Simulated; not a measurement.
## Property card for AlNi

AlNi (CsCl type, Pm-3m), a = 2.8622 Å, b = 2.8622 Å, c = 2.8622 Å, α = 90.00°, β = 90.00°, γ = 90.00°.

Space group Pm-3m (No. 221), CsCl type; conventional cell a = b = c = 2.8622 Å, α = β = γ = 90.00°.

Method: PBEsol (plane waves, PAW). Geometry: relaxed at this level of theory. Other levels are named where they apply.

Cell and energy:

```json
{
 "volume_per_atom": "11.72 Å³",
 "density": "6.07 g/cm³",
 "Formation energy from the elements (no fitted shifts)": "-0.67 eV/atom"
}
```

Electronic structure:

```json
{
 "electronic_character": "metallic (no gap)",
 "Density of states at the Fermi level": "0.41 states/eV per atom (mean over ±0.08 eV)"
}
```

Magnetism:

```json
{
 "magnetic_order": "non-magnetic (starting moments vanished)"
}
```

Mechanics:

```json
{
 "Bulk modulus (Birch–Murnaghan fit)": "173 GPa",
 "Pressure derivative B′": "4.3",
 "Elastic constants (relaxed ions, GPa)": "C11 = 224, C12 = 147, C44 = 128",
 "mechanical_stability": "stable (all eigenvalues of C positive)",
 "hill_bulk_and_shear_moduli": "173 and 79.2 GPa",
 "Young's modulus": "206 GPa",
 "Poisson's ratio": "0.30",
 "debye_temperature_from_the_elastic_constants": "529 K"
}
```

Phonons:

```json
{
 "highest_zone_centre_frequency": "37.5 meV",
 "zone_centre_stability": "no imaginary mode at Γ"
}
```

Measured values beside these (the calculation is for a static lattice, so differences also hold thermal and zero-point effects unless the basis says static lattice):

| quantity | measured | PBEsol | basis and source |
|---|---|---|---|
| a (Å) | 2.882 | 2.862 | static lattice; 0 K; as given in H. Levämäki, M. P. J. Punkkinen, K. Kokko et al., Physical Review B (2014), arXiv:1402.3671 |
| B₀ (GPa) | 156 | 173 | room temperature; as given in arXiv:1910.09660 |
| ΔH_f (eV/atom) | -0.64 | -0.67 | room temperature; 298 K; as given in Amanda Wang, Ryan Kingsbury, Matthew McDermott et al., Scientific Reports (2021), doi:10.1038/s41598-021-94550-5 |

The cell was relaxed with PBEsol under the symmetry of its start. The workflow began spin-polarised and lost its moments. As this level gives no gap, shear constants depend on the k-mesh and smearing (Fermi–Dirac, 0.1 eV here). As this level gives no gap, phonon frequencies hold no LO–TO term and depend on the k-mesh and smearing (Fermi–Dirac, 0.1 eV here). The references are the lowest solids computed at this level, not always the standard phases.

Potentials: the earlier of the program's two PAW sets. The files were generated under PBE; for other functionals the program regenerates the frozen cores, and for LDA and PBEsol the local potential too.
